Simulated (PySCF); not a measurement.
# doublet [C3H6]+ at 6 levels

Wanted: a comparison of 6 runs (UHF/STO-3G, UB3LYP/6-31G*, U-wB97M-V/cc-pVDZ, U-wB97X/cc-pVDZ, UB2PLYP/cc-pVDZ, UBHLYP/cc-pVDZ) of doublet [C3H6]+. The job is set up through a Python script.

Program for the calculation: PySCF 2.14.0.

1 further run of the same task is left out (set aside as unsound or not needed).

**Experimental background.**

These values are infrared band positions of propene formed by reaction, either in the gas phase or isolated in solid argon.

In the gas phase, propene produced from 2-propanol over heated alumina absorbs at 3092, 1652 and 920 cm⁻¹, alongside acetone [3]. The first two fit the antisymmetric =CH₂ stretch and the C=C stretch, and are the clearest to compare. The 920 cm⁻¹ band is less selective, because the =CH₂ wag and a skeletal mode with C–C stretching character lie close together there.

In argon at 4 K, propene from the pyrolysis of 2-cyclopentenone shows bands at 998 and 1044 cm⁻¹, identified by their match with literature spectra [2]. They probably correspond to the vinyl C–H out-of-plane bend and a methyl rock.

A band at 1027 cm⁻¹, seen in argon at 3.5 K after 254 nm irradiation, was assigned to a CC wagging mode of propene [1]. This is unusual, since the vinyl wagging modes normally lie near 990 and 910 cm⁻¹, and the assignment is doubtful as a benchmark.

Harmonic calculations should lie above the observed fundamentals through anharmonicity, by roughly 4–5% for the C–H stretch and 2% for the C=C stretch.

Sources

[1] "The enol of isobutyric acid" (2024, doi:10.1039/d4cc01140f)
[2] "Thermal Decomposition of 2-Cyclopentenone" (2024, doi:10.1021/acs.jpca.4c05532)
[3] "Na-Influenced Bulk and Surface Properties of the So-Called Iota(ι)-Alumina: Spectroscopy and Microscopy Studies" (2021, doi:10.3389/fchem.2021.633877)

The runs below aren't set against these values.

### 1 The system as given

The species is [C3H6]+ (9 atoms), meant as a doublet with charge +1. As SMILES of the parent species, `C=CC`. Geometry: relaxed at PBE0-D4/def2-TZVP. That shape belongs to the parent species and isn't relaxed for this state.

Bond lengths: C1–C2 1.325 Å, C2–C3 1.490 Å, C1–H4 1.086 Å, C1–H5 1.084 Å, C2–H6 1.088 Å, C3–H7 1.095 Å, C3–H8 1.095 Å, C3–H9 1.092 Å. Some angles: C1–C2–C3 125.1°, C1–C2–H6 118.7°, C3–C2–H6 116.2°, C2–C1–H4 121.4°, C2–C1–H5 121.6°, C2–C3–H7 111.0°, C2–C3–H8 111.0°, C2–C3–H9 111.5°, H4–C1–H5 117.0°, H7–C3–H8 106.6°.

### 2 The energy at UHF/STO-3G (run 1)

calc.py

```python
from pyscf import gto, scf

mol = gto.Mole()
mol.atom = '''
C   -1.129400   0.554100  -0.580200
C    0.157600   0.266300  -0.447400
C    0.744900  -0.543600   0.656400
H   -1.864800   0.202700   0.137400
H   -1.495500   1.149800  -1.408200
H    0.857000   0.641500  -1.192300
H    1.261600  -1.425300   0.264300
H    1.490400   0.033400   1.212800
H   -0.021900  -0.879100   1.357300
'''
mol.verbose = 3
mol.spin = 1
mol.max_memory = 1860
mol.basis = 'sto-3g'
mol.charge = 1
mol.build()

myscf = scf.UHF(mol)
myscf.conv_tol = 1e-10
myscf.kernel()
if not myscf.converged:
    myscf = myscf.newton().run(myscf.mo_coeff, myscf.mo_occ)

energy = myscf.e_tot
print('Final energy', energy)
```

The run is started by

```console
$ OMP_NUM_THREADS=1 python calc.py
```

What it wrote:

```text
converged SCF energy = -115.391884576023  <S^2> = 0.75447476  2S+1 = 2.0044698
Final energy -115.39188457602337
```

Run time: 0.76 s. Hardware: 1 thread of Arm Neoverse V1, shared host; peak memory 0.099 GiB.

### 3 The energy at UB3LYP/6-31G(d) (spherical functions) (run 2)

run.py

```python
from pyscf import gto, dft

mol = gto.M(
    atom=[
    ('C', (-1.129400, 0.554100, -0.580200)),
    ('C', (0.157600, 0.266300, -0.447400)),
    ('C', (0.744900, -0.543600, 0.656400)),
    ('H', (-1.864800, 0.202700, 0.137400)),
    ('H', (-1.495500, 1.149800, -1.408200)),
    ('H', (0.857000, 0.641500, -1.192300)),
    ('H', (1.261600, -1.425300, 0.264300)),
    ('H', (1.490400, 0.033400, 1.212800)),
    ('H', (-0.021900, -0.879100, 1.357300)),
],
    spin=1,
    charge=1,
    max_memory=1860,
    verbose=3,
    basis='6-31g*',
)

ks = dft.UKS(mol)
ks.xc = 'b3lyp'
ks.conv_tol = 1e-10
ks.grids.level = 5
ks.kernel()
if not ks.converged:
    ks = ks.newton().run(ks.mo_coeff, ks.mo_occ)

energy = ks.e_tot
print(f'total energy: {energy:.8f} hartree')
```

The run is started by

```console
$ OMP_NUM_THREADS=1 python run.py
```

What it wrote:

```text
converged SCF energy = -117.552550229865  <S^2> = 0.75178363  2S+1 = 2.0017828
total energy: -117.55255023 hartree
```

Wall time 27 s (1 thread of Arm Neoverse V1, shared host); peak memory 0.31 GiB.

Runs 3 to 4 aren't shown in full; the table further down has their settings and results.

### 4 A single-point energy at UB2PLYP/cc-pVDZ (run 5)

calc.py

```python
from pyscf import gto, dft, mp

mol = gto.M(
    atom='''
C     -2.134257     1.047097    -1.096419
C      0.297821     0.503234    -0.845463
C      1.407657    -1.027255     1.240416
H     -3.523961     0.383047     0.259648
H     -2.826085     2.172807    -2.661112
H      1.619495     1.212259    -2.253120
H      2.384078    -2.693427     0.499455
H      2.816448     0.063117     2.291860
H     -0.041385    -1.661258     2.564925
''',
    max_memory=1860,
    unit='bohr',
    charge=1,
    verbose=3,
    spin=1,
    basis='cc-pvdz',
)

mf = dft.UKS(mol, xc='0.53*HF + 0.47*B88, 0.73*LYP')
mf.grids.level = 5
mf.conv_tol = 1e-10
mf.kernel()
if not mf.converged:
    mf = mf.newton().run(mf.mo_coeff, mf.mo_occ)

pt = mp.MP2(mf, frozen=3).run()
e_final = mf.e_tot + 0.27 * pt.e_corr
print('PT2 part  %.8f' % (0.27 * pt.e_corr))
print('E(%s) = %.9f' % ('B2PLYP', e_final))
```

The run is started by

```console
$ OMP_NUM_THREADS=1 python calc.py
```

What it wrote:

```text
WARN: HOMO -0.291125533841832 >= LUMO -0.291125533841831

converged SCF energy = -117.286815732203  <S^2> = 0.75289084  2S+1 = 2.0028888
E(UMP2) = -117.732562350278  E_corr = -0.44574661807492
E(SCS-UMP2) = -117.735628629686  E_corr = -0.448812897483055
PT2 part  -0.12035159
E(B2PLYP) = -117.407167319
```

Run time: 43 s. Hardware: 1 thread of Arm Neoverse V1, shared host; peak memory 0.37 GiB.

### 5 A single-point energy at UBHLYP/cc-pVDZ (run 6)

input.py

```python
from pyscf import gto, dft

mol = gto.M(
    atom='''
C     -2.134257     1.047097    -1.096419
C      0.297821     0.503234    -0.845463
C      1.407657    -1.027255     1.240416
H     -3.523961     0.383047     0.259648
H     -2.826085     2.172807    -2.661112
H      1.619495     1.212259    -2.253120
H      2.384078    -2.693427     0.499455
H      2.816448     0.063117     2.291860
H     -0.041385    -1.661258     2.564925
''',
    max_memory=1860,
    charge=1,
    basis='cc-pvdz',
    unit='bohr',
    spin=1,
    verbose=4,
)

mf = dft.UKS(mol)
mf.xc = 'bhandhlyp'
mf.grids.level = 5
mf.conv_tol = 1e-10
mf.kernel()
if not mf.converged:
    mf = mf.newton().run(mf.mo_coeff, mf.mo_occ)

etot = mf.e_tot
print('E = %.10f Eh' % etot)
```

The run is started by

```console
$ OMP_NUM_THREADS=1 python input.py
```

What it wrote:

```text
PySCF version 2.14.0

[... 107 lines left out ...]
converged SCF energy = -117.480965398983  <S^2> = 0.75252383  2S+1 = 2.0025222
E = -117.4809653990 Eh
```

It took 43 s on 1 thread of Arm Neoverse V1, shared host; peak memory 0.37 GiB.

### 6 Overview of the runs

```csv
run,level,integration grid,nlc grid,energy (Eh),HOMO energy (eV),LUMO energy (eV),⟨S²⟩,wall time
1,UHF/STO-3G,–,–,-115.391885,-18.91,-6.13,0.754,0.76 s
2,UB3LYP/6-31G* (spherical functions),5,–,-117.552550,-15.58,-12.34,0.752,27 s
3,U-wB97M-V/cc-pVDZ,5,1,-117.473345,-17.99,-9.89,0.752,2.7 min
4,U-wB97X/cc-pVDZ,5,–,-117.516696,-18.24,-9.81,0.753,45 s
5,UB2PLYP/cc-pVDZ,5,–,-117.407167,-16.99,-10.32,0.753,43 s
6,UBHLYP/cc-pVDZ,5,–,-117.480965,-17.02,-10.80,0.753,43 s
```

### 7 Summary of results

```
                                 quantity          value
                      run 6: total energy  -117.48097 Eh
run 6: HOMO energy (highest over α and β)      -17.02 eV
 run 6: LUMO energy (lowest over α and β)      -10.80 eV
                              run 6: ⟨S²⟩          0.753
```

What this shows: Totals of different functionals can't be ranked against each other. In run 1 the basis is minimal, so the values are rough. All runs together took 5.3 min, the longest 2.7 min.
